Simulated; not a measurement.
## Data sheet: MgI₂ (DFT)

MgI$_{2}$:
```
CELL_PARAMETERS angstrom
      4.16499     0.00000     0.00000
     -2.08250     3.60699     0.00000
      0.00000     0.00000     6.97065
ATOMIC_POSITIONS crystal
  Mg 0.00000 0.00000 0.00000
  I  0.33333 0.66667 0.23906
  I  0.66667 0.33333 0.76094
```

Space group P-3m1 (No. 164), CdI2 type; conventional cell a = b = 4.165 Å, c = 6.971 Å, α = β = 90.00°, γ = 120.00°.

Method: plane-wave PAW r²SCAN+D4. Geometry: relaxed at this level of theory. Other levels are named where they apply.

**Cell and energy**

```yaml
volume_per_atom: 34.91 Å³
density: 4.41 g/cm³
Formation energy from the elements (no fitted shifts): -1.23 eV/atom
```

**Electronic structure**

```yaml
band_gap: 4.17 eV (indirect)
valence_band_maximum: at Γ
conduction_band_minimum: off the standard path, at k = (0.000, 0.474, 0.312) in fractions of the reciprocal vectors
smallest_direct_gap_on_the_standard_path: 4.55 eV
electron_effective_mass: 0.27, 0.66, 1.1 mₑ (principal values)
Electron effective mass with spin–orbit coupling: 0.28, 0.66, 1.1 mₑ (principal values)
hole_effective_mass: 0.26, 6.9, 6.9 mₑ (principal values)
Hole effective mass with spin–orbit coupling: 0.34, 1.3, 1.3 mₑ (principal values)
HSE06 gap on the r²SCAN+D4 cell: 4.51 eV
Gap with spin–orbit coupling: 3.83 eV
```

**Dielectric response**

```yaml
Electronic dielectric constant ε∞ (DFPT): 4.05 (xx = yy), 3.57 (zz)
Static dielectric constant ε0 (ions relaxed, cell fixed): 8.49 (xx = yy), 4.32 (zz)
Born charges (a third of the trace): Mg +2.18, I -1.09 e
```

**Phonons**

```yaml
Highest zone-centre frequency (without LO–TO term): 263 cm⁻¹
zone_centre_stability: no imaginary mode at Γ
dynamical_stability_on_the_path: stable (no imaginary branch)
zero_point_energy: 21.7 meV/atom
Vibrational entropy at 300 K: 44.1 J/(K·mol of atoms)
```

**Charges**

```yaml
bader_charges: Mg +1.68, I -0.84 e
```

Measured values beside these (the calculation is for a static lattice, so differences also hold thermal and zero-point effects unless the basis says static lattice):

```tsv
quantity	measured	r²SCAN+D4	basis and source
ΔH_f (eV/atom)	-1.27	-1.23	room temperature; 298 K; as given in Amanda Wang, Ryan Kingsbury, Matthew McDermott et al., Scientific Reports (2021), doi:10.1038/s41598-021-94550-5
```

The r²SCAN+D4 relaxation kept the symmetry of its start. The references are the lowest solids computed at this level, not always the standard phases. Spin–orbit coupling is left out wherever it is not named.

Potentials: the later of the program's two PAW sets.
